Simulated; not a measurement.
# Al2HCl+ (doublet): one geometry, many settings

Aim: run Al2HCl+ (doublet) at one geometry under a spread of methods and options, and see what each costs and gives.

Program: an electronic-structure code, Gaussian basis. Level of theory: the settings change from run to run. These are calculated values, not measurements.

15 further runs of the same task are left out: 6 that didn't finish, 9 set aside as unsound or not needed.

### 1 The geometry

The geometry is a PBE0/def2-TZVP stationary point (not a proven minimum) of the parent state, kept for this charge and spin.

4 atoms, charge 1, spin multiplicity 2.

Atoms are counted from 1 here; the program's logs count them from 0.

Bond lengths: Al1–Al2 2.660 Å, Al1–H4 1.822 Å, Al2–Cl3 2.128 Å, Al2–H4 1.926 Å. Angles: Al2–Al1–H4 46.4°, Al1–Al2–Cl3 147.9°, Al1–Al2–H4 43.2°, Cl3–Al2–H4 104.7°, Al1–H4–Al2 90.4°.

### 2 MP2 on ROHF/cc-pVDZ

in.yaml reads:

```yaml
crystal:
  periodic: [false, false, false]
  atoms:
    - {symbol: Al, position_ang: [0.000000, 0.166286, 2.592835]}
    - {symbol: Al, position_ang: [0.000000, -0.468616, 0.009808]}
    - {symbol: Cl, position_ang: [0.000000, 0.197465, -2.010827]}
    - {symbol: H, position_ang: [0.000000, 1.147488, 1.058134]}
basis:
  gaussian: {orbitals: cc-pVDZ}
total_charge: 1
magnetization: {spin_polarized: false, initial_magnetization: 1}
hamiltonian: {pseudopotentials: {relativity: none}}
correlation: {method: mp2, electrons: outside_noble_gas}
output: {forces: true}
```

On the command line:

```
dft run in.yaml --threads 1 --pin off --events-out ev --progress --plain --max-ram 2393MiB
```

Standard output:

```text
Functional definition: HF
  name "HF"
  cite "Fock, Z. Phys. 61, 126 (1930) doi:10.1007/BF01340294"
  parent pbe
  exchange = exact_x
  correlation = 0
600 factors; integrals over basis functions are off by at most 1.2e-3 eV
mean field evaluation 1: about -25674.4508 eV, gradient 2.7e1 eV
mean field evaluation 2: about -25674.4547 eV, gradient 2.7e1 eV
mean field evaluation 4: about -25678.2325 eV, gradient 3.8e0 eV
mean field evaluation 8: about -25678.6089 eV, gradient 3.0e-1 eV
mean field evaluation 16: about -25671.7436 eV, gradient 5.4e0 eV
mean field evaluation 32: about -25678.3316 eV, gradient 2.4e-2 eV
mean field evaluation 64: about -25678.3311 eV, gradient 2.1e-1 eV
mean field -25678.61103510 eV, -943.6715499522 hartree, gradient 2.1e-6 eV, S^2 0.750000; 6 other end points of the search recorded, 0 dependent functions left out
mean field evaluation 96: about -25678.6103 eV, gradient 1.1e0 eV
15 core orbitals not correlated: weight in the atoms' cores, before any rotation towards them, 1.000 or more for the frozen orbitals, at most 0.000 for the correlated occupied ones
reference -25678.61103510 eV, -943.6715499522 hartree; 7, 6 occupied and 37, 38 virtual orbitals, 600 factors
second order -6.00352279 eV of doubles, -0.03128982 eV of singles
the calculation of the forces begins
Total energy: -25684.64584772 eV, -943.8933252254 hartree
Atom 0 at     0.000000     0.166286     2.592835 Å, force    -0.000000    -0.140489     1.748769 eV/Å
Atom 1 at     0.000000    -0.468616     0.009808 Å, force    -0.000000     1.705693    -1.424222 eV/Å
Atom 2 at     0.000000     0.197465    -2.010827 Å, force     0.000000    -0.602399     0.779758 eV/Å
Atom 3 at     0.000000     1.147488     1.058134 Å, force     0.000000    -0.962806    -1.104305 eV/Å
Dipole moment:     0.000000    -0.209092     1.258098 e Å
```

Run time: 7.5 s. Hardware: 1 thread of Intel Xeon Platinum 8259CL at 2.50GHz, shared host.

### 3 CCSDT(Q) on ROHF/STO-3G

Changes to in.yaml since step 2:

```diff
@@ -8,7 +8,6 @@
 basis:
-  gaussian: {orbitals: cc-pVDZ}
+  gaussian: {orbitals: STO-3G}
 total_charge: 1
 magnetization: {spin_polarized: false, initial_magnetization: 1}
-hamiltonian: {pseudopotentials: {relativity: none}}
-correlation: {method: mp2, electrons: outside_noble_gas}
-output: {forces: true}
+correlation: {method: ccsdt_q, electrons: outside_noble_gas}
+accuracy: high
```

Launched as before.

Standard output:

```text
Functional definition: HF
  name "HF"
  cite "Fock, Z. Phys. 61, 126 (1930) doi:10.1007/BF01340294"
  parent pbe
  exchange = exact_x
  correlation = 0
489 factors; integrals over basis functions are off by at most 1.3e-8 eV
mean field evaluation 1: about -25385.3207 eV, gradient 1.8e1 eV
mean field evaluation 2: about -25385.3611 eV, gradient 1.8e1 eV
mean field evaluation 4: about -25388.4971 eV, gradient 3.2e0 eV
mean field evaluation 8: about -25388.8696 eV, gradient 9.0e-2 eV
mean field evaluation 16: about -25388.8619 eV, gradient 1.7e-8 eV
mean field evaluation 32: about -25388.8619 eV, gradient 8.0e-3 eV
mean field evaluation 64: about -25387.4701 eV, gradient 3.0e-2 eV
mean field evaluation 96: about -25386.3191 eV, gradient 1.1e1 eV
mean field evaluation 128: about -25384.9104 eV, gradient 1.6e0 eV
mean field -25388.86190225 eV, -933.0234657189 hartree, gradient 1.7e-8 eV, S^2 0.750000; 3 other end points of the search recorded, 0 dependent functions left out
mean field evaluation 160: about -25388.9331 eV, gradient 4.8e-1 eV
mean field evaluation 192: about -25384.8061 eV, gradient 7.9e0 eV
determinant -25388.86190225 eV, -933.0234657189 hartree, with singles and doubles -25391.14286764 eV, -933.1072896510 hartree
determinant -25387.47013031 eV, -932.9723190437 hartree, with singles and doubles -25389.75858410 eV, -933.0564181693 hartree
15 core orbitals not correlated: weight in the atoms' cores, before any rotation towards them, 0.999 or more for the frozen orbitals, at most 0.000 for the correlated occupied ones
reference -25388.86190225 eV, -933.0234657189 hartree; 7, 6 occupied and 6, 7 virtual orbitals, 489 factors
second order -1.45004925 eV of doubles, -0.03600728 eV of singles
cycle   1  -1.91730929 eV  change   -4.3e-1 eV  update   9.1e-2
cycle   2  -2.22084274 eV  change   -3.0e-1 eV  update   4.6e-2
cycle   3  -2.32944708 eV  change   -1.1e-1 eV  update   2.8e-2
cycle   4  -2.34343852 eV  change   -1.4e-2 eV  update   1.3e-2
cycle   5  -2.35030372 eV  change   -6.9e-3 eV  update   8.8e-3
cycle   6  -2.35579795 eV  change   -5.5e-3 eV  update   6.1e-3
cycle   7  -2.35583735 eV  change   -3.9e-5 eV  update   4.3e-3
cycle   8  -2.35576207 eV  change    7.5e-5 eV  update   3.0e-3
cycle   9  -2.35821811 eV  change   -2.5e-3 eV  update   1.7e-3
cycle  10  -2.35801173 eV  change    2.1e-4 eV  update   1.2e-3
cycle  11  -2.35792886 eV  change    8.3e-5 eV  update   8.1e-4
cycle  12  -2.35806193 eV  change   -1.3e-4 eV  update   4.2e-4
cycle  13  -2.35797352 eV  change    8.8e-5 eV  update   3.3e-4
cycle  14  -2.35802528 eV  change   -5.2e-5 eV  update   2.1e-4
cycle  15  -2.35814237 eV  change   -1.2e-4 eV  update   1.0e-4
cycle  16  -2.35815761 eV  change   -1.5e-5 eV  update   4.2e-5
cycle  17  -2.35816071 eV  change   -3.1e-6 eV  update   3.5e-5
cycle  18  -2.35816077 eV  change   -5.5e-8 eV  update   2.0e-5
cycle  19  -2.35815900 eV  change    1.8e-6 eV  update   7.9e-6
cycle  20  -2.35815828 eV  change    7.3e-7 eV  update   3.6e-6
cycle  21  -2.35815899 eV  change   -7.1e-7 eV  update   2.4e-6
cycle  22  -2.35815982 eV  change   -8.4e-7 eV  update   1.1e-6
cycle  23  -2.35815998 eV  change   -1.6e-7 eV  update   8.0e-7
cycle  24  -2.35816008 eV  change   -9.6e-8 eV  update   3.7e-7
cycle  25  -2.35816019 eV  change   -1.1e-7 eV  update   2.2e-7
cycle  26  -2.35816019 eV  change  -3.3e-10 eV  update   9.6e-8
cycle  27  -2.35816021 eV  change   -1.7e-8 eV  update   8.6e-8
cycle  28  -2.35816021 eV  change   -3.3e-9 eV  update   6.0e-8
cycle  29  -2.35816022 eV  change   -9.5e-9 eV  update   2.7e-8
cycle  30  -2.35815985 eV  change    3.7e-7 eV  update   1.0e-7
cycle  31  -2.35815968 eV  change    1.6e-7 eV  update   4.6e-8
cycle  32  -2.35815963 eV  change    4.9e-8 eV  update   3.1e-8
cycle  33  -2.35815963 eV  change    1.3e-9 eV  update   2.0e-8
cycle  34  -2.35815964 eV  change   -5.7e-9 eV  update   1.4e-8
cycle  35  -2.35815964 eV  change   -5.1e-9 eV  update   8.4e-9
cycle  36  -2.35815965 eV  change   -2.2e-9 eV  update   3.9e-9
cycle  37  -2.35815965 eV  change  -8.4e-10 eV  update   3.5e-9
cycle  38  -2.35815965 eV  change   2.8e-10 eV  update   1.9e-9
cycle  39  -2.35815965 eV  change   4.5e-11 eV  update   1.7e-9
cycle  40  -2.35815965 eV  change  -4.4e-10 eV  update  8.1e-10
perturbative correction -0.00054290 eV, -0.0000199511 hartree
Total energy: -25391.22060479 eV, -933.1101464386 hartree
```

Wall time 8 s (1 thread of Intel Xeon Platinum 8259CL at 2.50GHz, shared host).

From the report: correlation -2.3587 eV; T1 0.036; largest double amplitude 0.08.

### 4 BCCD on ROHF/cc-pVDZ

Changes to in.yaml since step 3:

```diff
@@ -8,6 +8,6 @@
 basis:
-  gaussian: {orbitals: STO-3G}
+  gaussian: {orbitals: cc-pVDZ, fitting: {mean_field: def2-universal-jkfit}}
 total_charge: 1
 magnetization: {spin_polarized: false, initial_magnetization: 1}
-correlation: {method: ccsdt_q, electrons: outside_noble_gas}
-accuracy: high
+correlation: {method: bccd, electrons: outside_noble_gas}
+output: {forces: true}
```

Same command.

Standard output:

```text
Functional definition: HF
  name "HF"
  cite "Fock, Z. Phys. 61, 126 (1930) doi:10.1007/BF01340294"
  parent pbe
  exchange = exact_x
  correlation = 0
402 factors; integrals over basis functions are off by at most 4.3e-1 eV
mean field evaluation 1: about -25674.4556 eV, gradient 2.7e1 eV
mean field evaluation 2: about -25676.2826 eV, gradient 2.0e1 eV
mean field evaluation 4: about -25678.5316 eV, gradient 1.5e0 eV
mean field evaluation 8: about -25678.6110 eV, gradient 2.4e-6 eV
mean field evaluation 16: about -25671.7411 eV, gradient 5.4e0 eV
mean field evaluation 32: about -25675.8221 eV, gradient 1.7e0 eV
mean field evaluation 64: about -25677.7796 eV, gradient 4.3e0 eV
mean field evaluation 96: about -25673.6870 eV, gradient 8.7e-1 eV
mean field evaluation 128: about -25675.2626 eV, gradient 6.2e-4 eV
mean field evaluation 160: about -25675.5573 eV, gradient 4.7e-3 eV
mean field evaluation 192: about -25670.7553 eV, gradient 1.7e1 eV
mean field evaluation 224: about -25678.5889 eV, gradient 5.5e-1 eV
mean field evaluation 256: about -25675.2626 eV, gradient 1.1e-2 eV
mean field evaluation 288: about -25674.8539 eV, gradient 1.4e-4 eV
mean field evaluation 320: about -25678.3308 eV, gradient 1.7e-4 eV
mean field -25678.61102364 eV, -943.6715495309 hartree, gradient 2.4e-6 eV, S^2 0.750000; 8 other end points of the search recorded, 0 dependent functions left out
mean field evaluation 352: about -25678.7247 eV, gradient 1.0e0 eV
determinant -25678.61102364 eV, -943.6715495309 hartree, with singles and doubles -25685.67155358 eV, -943.9310192205 hartree
determinant -25678.33162195 eV, -943.6612817082 hartree, with singles and doubles -25685.48157443 eV, -943.9240376155 hartree
determinant -25678.33079495 eV, -943.6612513168 hartree, with singles and doubles -25685.53147468 eV, -943.9258714161 hartree
determinant -25675.55725875 eV, -943.5593257414 hartree, with singles and doubles -25683.09508049 eV, -943.8363355808 hartree
determinant -25675.26258598 eV, -943.5484967169 hartree, with singles and doubles -25682.44845726 eV, -943.8125726154 hartree
determinant -25678.61102364 eV, -943.6715495309 hartree, with singles and doubles -25685.67485306 eV, -943.9311404744 hartree
determinant -25678.33162195 eV, -943.6612817082 hartree, with singles and doubles -25685.63841909 eV, -943.9298015505 hartree
determinant -25678.33079495 eV, -943.6612513168 hartree, with singles and doubles -25685.64646581 eV, -943.9300972620 hartree
15 core orbitals not correlated: weight in the atoms' cores, before any rotation towards them, 1.000 or more for the frozen orbitals, at most 0.000 for the correlated occupied ones
reference -25678.61102364 eV, -943.6715495309 hartree; 7, 6 occupied and 37, 38 virtual orbitals, 402 factors
second order -5.99996367 eV of doubles, -0.03128544 eV of singles
cycle   1  -7.05857509 eV  change    5.3e-3 eV  update   1.3e-2
cycle   2  -7.05558475 eV  change    3.0e-3 eV  update   4.3e-3
cycle   3  -7.05312760 eV  change    2.5e-3 eV  update   2.9e-3
cycle   4  -7.05161910 eV  change    1.5e-3 eV  update   1.6e-3
cycle   5  -7.05206873 eV  change   -4.5e-4 eV  update   9.0e-4
cycle   6  -7.05203116 eV  change    3.8e-5 eV  update   5.9e-4
cycle   7  -7.05192669 eV  change    1.0e-4 eV  update   4.6e-4
cycle   8  -7.05191720 eV  change    9.5e-6 eV  update   3.6e-4
cycle   9  -7.05189120 eV  change    2.6e-5 eV  update   2.6e-4
cycle  10  -7.05183707 eV  change    5.4e-5 eV  update   1.5e-4
cycle  11  -7.05184241 eV  change   -5.3e-6 eV  update   7.7e-5
cycle  12  -7.05183037 eV  change    1.2e-5 eV  update   3.6e-5
cycle  13  -7.05183309 eV  change   -2.7e-6 eV  update   1.7e-5
cycle  14  -7.05183989 eV  change   -6.8e-6 eV  update   8.4e-6
cycle  15  -7.05183983 eV  change    6.0e-8 eV  update   4.1e-6
cycle  16  -7.05184158 eV  change   -1.7e-6 eV  update   2.1e-6
cycle  17  -7.05184162 eV  change   -4.0e-8 eV  update   1.1e-6
cycle  18  -7.05184151 eV  change    1.1e-7 eV  update   5.8e-7
the calculation of the forces begins
Total energy: -25685.66286514 eV, -943.9306999264 hartree
Atom 0 at     0.000000     0.166286     2.592835 Å, force     0.000000    -0.160111     1.606319 eV/Å
Atom 1 at     0.000000    -0.468616     0.009808 Å, force    -0.000000     1.606375    -1.297023 eV/Å
Atom 2 at     0.000000     0.197465    -2.010827 Å, force     0.000000    -0.571902     0.731121 eV/Å
Atom 3 at     0.000000     1.147488     1.058134 Å, force     0.000000    -0.874361    -1.040417 eV/Å
Dipole moment:    -0.000000    -0.200145     1.268167 e Å
```

Wall time 25 s (1 thread of Intel Xeon Platinum 8259CL at 2.50GHz, shared host).

From the report: correlation -7.0518 eV; largest double amplitude 0.06.

[end of part 1 of 2]
